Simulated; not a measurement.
# CH₄AlN: one molecule under many settings

Aim: run CH₄AlN under a spread of inputs, and see what each costs and gives.

Program: an electronic-structure code, Gaussian basis. Level of theory: the settings change from run to run. These are calculated values, not measurements.

## 1. The relaxed structure

The structure was relaxed beforehand with PBE0-D4 in a triple-zeta def2 set.

SMILES `C=[N][AlH2]`, 7 atoms, charge 0, spin multiplicity 1.

Atoms are counted from 1 here; the program's logs count them from 0.

Bond lengths: C1–N2 1.242 Å, C1–H4 1.101 Å, C1–H5 1.101 Å, N2–Al3 1.748 Å, Al3–H6 1.580 Å, Al3–H7 1.580 Å. Angles: N2–C1–H4 122.5°, N2–C1–H5 122.5°, H4–C1–H5 115.0°, C1–N2–Al3 179.9°, N2–Al3–H6 117.2°, N2–Al3–H7 117.2°, H6–Al3–H7 125.6°.

## 2. LC-wPBE/STO-3G

This run has charge -1, multiplicity 2, restricted open-shell orbitals, a point charge of 1.00 e beside it.

Contents of in.yaml:

```yaml
crystal:
  periodic: [false, false, false]
  atoms:
    - {symbol: C, position_ang: [-1.225957, -0.193116, -0.831600]}
    - {symbol: N, position_ang: [-0.201265, -0.041769, -0.145874]}
    - {symbol: Al, position_ang: [1.241518, 0.173073, 0.817604]}
    - {symbol: H, position_ang: [-2.036361, -0.879542, -0.541079]}
    - {symbol: H, position_ang: [-1.391737, 0.349167, -1.775412]}
    - {symbol: H, position_ang: [1.210180, 1.301304, 1.922718]}
    - {symbol: H, position_ang: [2.464722, -0.777217, 0.507942]}
basis:
  gaussian: {orbitals: STO-3G, point_charges: [{charge: 1.00, position_ang: [6.552, 0.905, 0.189]}]}
total_charge: -1
magnetization: {spin_polarized: false, initial_magnetization: 1}
hamiltonian: {xc: {name: LC-wPBE}}
```

Command:

```sh
$ dft run in.yaml --threads 2 --pin off --events-out ev --progress --plain --max-ram 4352MiB
```

Log:

```text
Functional definition: LC-wPBE
  name "LC-wPBE"
  cite "Vydrov & Scuseria, J. Chem. Phys. 125, 234109 (2006) doi:10.1063/1.2409292"
  cite "Heyd & Scuseria, J. Chem. Phys. 120, 7274 (2004) doi:10.1063/1.1668634"
  cite "Ernzerhof & Perdew, J. Chem. Phys. 109, 3313 (1998) doi:10.1063/1.476928"
  cite "Perdew, Burke & Ernzerhof, Phys. Rev. Lett. 77, 3865 (1996) doi:10.1103/PhysRevLett.77.3865"
  parent pbe
  parameter omega = 0.4/bohr
  exchange = pbe_x_sr(omega) + exact_x_lr(omega)
  correlation = pbe_c
283 factors; integrals over basis functions are off by at most 2.9e-5 eV
134 factors; integrals over basis functions are off by at most 2.2e-6 eV
mean field evaluation 1: about -9065.5238 eV, gradient 2.1e1 eV
mean field evaluation 2: about -9065.4783 eV, gradient 2.1e1 eV
mean field evaluation 4: about -9067.2009 eV, gradient 2.3e0 eV
mean field evaluation 8: about -9067.2360 eV, gradient 9.0e-2 eV
mean field evaluation 16: about -8898.6055 eV, gradient 4.8e1 eV
mean field -9067.23607942 eV, -333.2147799252 hartree, gradient 4.6e-5 eV, S^2 0.750000; 2 other end points of the search recorded, 0 dependent functions left out
reference -9067.23607942 eV, -333.2147799253 hartree; 16, 15 occupied and 7, 8 virtual orbitals, 283 factors
Total energy: -9067.23607942 eV, -333.2147799253 hartree
```

Wall time 0.95 s (2 threads of Arm Neoverse V1, shared host).

## 3. PBE0-DH/def2-TZVP

This run has finite nuclei.

Changes to in.yaml since step 2:

```diff
@@ -11,5 +11,4 @@
 basis:
-  gaussian: {orbitals: STO-3G, point_charges: [{charge: 1.00, position_ang: [6.552, 0.905, 0.189]}]}
-total_charge: -1
-magnetization: {spin_polarized: false, initial_magnetization: 1}
-hamiltonian: {xc: {name: LC-wPBE}}
+  gaussian: {orbitals: def2-TZVP, nuclear_model: gaussian}
+hamiltonian: {xc: {name: PBE0-DH}}
+output: {forces: true}
```

Launched as before.

Log, shortened:

```text
Functional definition: PBE0-DH
  name "PBE0-DH"
  cite "Brémond & Adamo, J. Chem. Phys. 135, 024106 (2011) doi:10.1063/1.3604569"
  cite "Perdew, Burke & Ernzerhof, Phys. Rev. Lett. 77, 3865 (1996) doi:10.1103/PhysRevLett.77.3865"
[...]
823 factors; integrals over basis functions are off by at most 1.0e-3 eV
[...]
mean field -9180.92438311 eV, -337.3927480252 hartree, gradient 3.6e-6 eV, S^2 0.000000; 0 other end points of the search recorded, 0 dependent functions left out
7 core orbitals not correlated: weight in the atoms' cores, before any rotation towards them, 1.000 or more for the frozen orbitals, at most 0.000 for the correlated occupied ones
reference -9180.92440553 eV, -337.3927488493 hartree; 8, 8 occupied and 108, 108 virtual orbitals, 823 factors
second order -14.56591574 eV of doubles, -0.00000000 eV of singles
[...]
Total energy: -9182.74514500 eV, -337.4596597905 hartree
Atom 0 at    -1.225957    -0.193116    -0.831600 Å, force     0.007856     0.001190     0.005252 eV/Å
Atom 1 at    -0.201265    -0.041769    -0.145874 Å, force    -0.057523    -0.008268    -0.038758 eV/Å
Atom 2 at     1.241518     0.173073     0.817604 Å, force    -0.045089    -0.005836    -0.031235 eV/Å
Atom 3 at    -2.036361    -0.879542    -0.541079 Å, force     0.108625     0.087921    -0.033215 eV/Å
Atom 4 at    -1.391737     0.349167    -1.775412 Å, force     0.026087    -0.068235     0.123475 eV/Å
Atom 5 at     1.210180     1.301304     1.922718 Å, force     0.012361    -0.056756    -0.049112 eV/Å
Atom 6 at     2.464722    -0.777217     0.507942 Å, force    -0.052317     0.049984     0.023595 eV/Å
Dipole moment:    -0.244301    -0.036135    -0.163480 e Å
```

Run time: 4.7 s. Hardware: 2 threads of Arm Neoverse V1, shared host.

Largest force 0.144 eV/Å, dipole 1.42 D.

## 4. HF/6-31G

Options: atoms shaken by 0.15 Å, relativity set to scalar.

Contents of in.yaml:

```yaml
crystal:
  periodic: [false, false, false]
  atoms:
    - {symbol: C, position_ang: [-1.283575, -0.082675, -0.991872]}
    - {symbol: N, position_ang: [-0.169060, -0.125060, -0.199609]}
    - {symbol: Al, position_ang: [1.119780, 0.318857, 0.687786]}
    - {symbol: H, position_ang: [-2.006484, -0.871399, -0.632638]}
    - {symbol: H, position_ang: [-1.326547, 0.382897, -1.770588]}
    - {symbol: H, position_ang: [1.332030, 1.561886, 1.989462]}
    - {symbol: H, position_ang: [2.701229, -0.884573, 0.493254]}
basis:
  gaussian: {orbitals: 6-31G}
hamiltonian: {xc: {name: HF}, pseudopotentials: {relativity: scalar}}
output: {forces: true}
```

Launched as before.

Log, shortened:

```text
Functional definition: HF
  name "HF"
  cite "Fock, Z. Phys. 61, 126 (1930) doi:10.1007/BF01340294"
  parent pbe
[...]
527 factors; integrals over basis functions are off by at most 2.5e-4 eV
[...]
mean field -9164.81753075 eV, -336.8008321188 hartree, gradient 2.5e-5 eV, S^2 0.000000; 0 other end points of the search recorded, 0 dependent functions left out
[...]
reference -9164.81753075 eV, -336.8008321188 hartree; 15, 15 occupied and 24, 24 virtual orbitals, 527 factors
Total energy: -9164.81753075 eV, -336.8008321188 hartree
Relativity: scalar
Atom 0 at    -1.283575    -0.082675    -0.991872 Å, force     5.840216    -8.811158    14.472308 eV/Å
Atom 1 at    -0.169060    -0.125060    -0.199609 Å, force    -9.376911     0.721568    -6.795598 eV/Å
Atom 2 at     1.119780     0.318857     0.687786 Å, force     6.711259     0.306964     3.980139 eV/Å
Atom 3 at    -2.006484    -0.871399    -0.632638 Å, force     0.239190     1.722021    -1.283335 eV/Å
Atom 4 at    -1.326547     0.382897    -1.770588 Å, force    -0.825860     5.683950    -8.980025 eV/Å
Atom 5 at     1.332030     1.561886     1.989462 Å, force    -0.517222    -1.296535    -1.608771 eV/Å
Atom 6 at     2.701229    -0.884573     0.493254 Å, force    -2.070672     1.673189     0.215282 eV/Å
Dipole moment:    -0.739698     0.224655    -0.444188 e Å
```

Run time: 0.35 s. Hardware: 2 threads of Arm Neoverse V1, shared host.

Largest force 17.922 eV/Å, dipole 4.28 D.

## 5. PBE/def2-TZVPP

Options: atoms shaken by 0.03 Å, D4 dispersion.

Contents of in.yaml:

```yaml
crystal:
  periodic: [false, false, false]
  atoms:
    - {symbol: C, position_ang: [-1.261996, -0.198072, -0.822584]}
    - {symbol: N, position_ang: [-0.196694, 0.053258, -0.150273]}
    - {symbol: Al, position_ang: [1.253303, 0.187424, 0.793637]}
    - {symbol: H, position_ang: [-2.072478, -0.894575, -0.542084]}
    - {symbol: H, position_ang: [-1.435243, 0.373104, -1.784434]}
    - {symbol: H, position_ang: [1.148932, 1.260348, 1.916145]}
    - {symbol: H, position_ang: [2.419897, -0.767746, 0.460664]}
basis:
  gaussian: {orbitals: def2-TZVPP}
hamiltonian: {xc: {name: PBE}, dispersion: d4}
```

Launched as before.

Log:

```text
Functional definition: PBE
  name "PBE"
  cite "Perdew, Burke & Ernzerhof, Phys. Rev. Lett. 77, 3865 (1996) doi:10.1103/PhysRevLett.77.3865"
  parent pbe
  parameter kappa = 0.804
  parameter beta = 0.06672455060314922
  exchange = pbe_x(kappa = kappa, mu = beta*pi^2/3)
  correlation = pbe_c(beta = beta)
840 factors; their error is unknown
mean field evaluation 1: about -9173.0732 eV, gradient 6.6e1 eV
mean field evaluation 2: about -9118.8227 eV, gradient 1.4e2 eV
mean field evaluation 4: about -9181.6375 eV, gradient 2.0e1 eV
mean field evaluation 8: about -9182.5894 eV, gradient 1.8e-1 eV
mean field evaluation 16: about -9182.5772 eV, gradient 1.2e-4 eV
mean field -9182.57715752 eV, -337.4534863645 hartree, gradient 5.4e-5 eV, S^2 0.000000; 0 other end points of the search recorded, 0 dependent functions left out
reference -9182.57720289 eV, -337.4534880317 hartree; 15, 15 occupied and 145, 145 virtual orbitals, 840 factors
Total energy: -9182.67580789 eV, -337.4571116986 hartree
```

Run time: 1.3 s. Hardware: 2 threads of Arm Neoverse V1, shared host.

## 6. PBEsol/6-31++G**

Set apart from the defaults: high accuracy, the search for lower states set to off.

Contents of in.yaml:

```yaml
crystal:
  periodic: [false, false, false]
  atoms:
    - {symbol: C, position_ang: [-1.225957, -0.193116, -0.831600]}
    - {symbol: N, position_ang: [-0.201265, -0.041769, -0.145874]}
    - {symbol: Al, position_ang: [1.241518, 0.173073, 0.817604]}
    - {symbol: H, position_ang: [-2.036361, -0.879542, -0.541079]}
    - {symbol: H, position_ang: [-1.391737, 0.349167, -1.775412]}
    - {symbol: H, position_ang: [1.210180, 1.301304, 1.922718]}
    - {symbol: H, position_ang: [2.464722, -0.777217, 0.507942]}
basis:
  gaussian: {orbitals: "6-31++G**"}
hamiltonian: {xc: {name: PBEsol}}
accuracy: high
scf: {lower_state_search: off}
output: {forces: true}
```

Launched as before.

Log, shortened:

```text
Functional definition: PBEsol
  name "PBEsol"
  cite "Perdew et al., Phys. Rev. Lett. 100, 136406 (2008) doi:10.1103/PhysRevLett.100.136406"
  cite "Perdew, Burke & Ernzerhof, Phys. Rev. Lett. 77, 3865 (1996) doi:10.1103/PhysRevLett.77.3865"
  parent pbesol
[...]
1721 factors; integrals over basis functions are off by at most 3.4e-9 eV
[...]
mean field -9157.24404902 eV, -336.5225117987 hartree, gradient 8.5e-9 eV, S^2 0.000000; 0 other end points of the search recorded, 0 dependent functions left out
[...]
reference -9157.24405457 eV, -336.5225120026 hartree; 15, 15 occupied and 70, 70 virtual orbitals, 1721 factors
Total energy: -9157.24405457 eV, -336.5225120026 hartree
Atom 0 at    -1.225957    -0.193116    -0.831600 Å, force    -0.707180    -0.104775    -0.472831 eV/Å
Atom 1 at    -0.201265    -0.041769    -0.145874 Å, force     0.625417     0.092500     0.418366 eV/Å
Atom 2 at     1.241518     0.173073     0.817604 Å, force     0.356513     0.053564     0.237403 eV/Å
Atom 3 at    -2.036361    -0.879542    -0.541079 Å, force    -0.326903    -0.279426     0.120622 eV/Å
Atom 4 at    -1.391737     0.349167    -1.775412 Å, force    -0.064761     0.221408    -0.382636 eV/Å
Atom 5 at     1.210180     1.301304     1.922718 Å, force    -0.043450     0.177400     0.154554 eV/Å
Atom 6 at     2.464722    -0.777217     0.507942 Å, force     0.160363    -0.160671    -0.075477 eV/Å
Dipole moment:    -0.259283    -0.038300    -0.173563 e Å
Checks for a lower state left out: stability, starts, cluster_reference, orbital_swaps, neighbouring_geometries, increment
```

It took 2.8 s on 2 threads of Arm Neoverse V1, shared host.

Largest force 0.857 eV/Å, dipole 1.51 D.

(Part 1 of 2 ends here.)
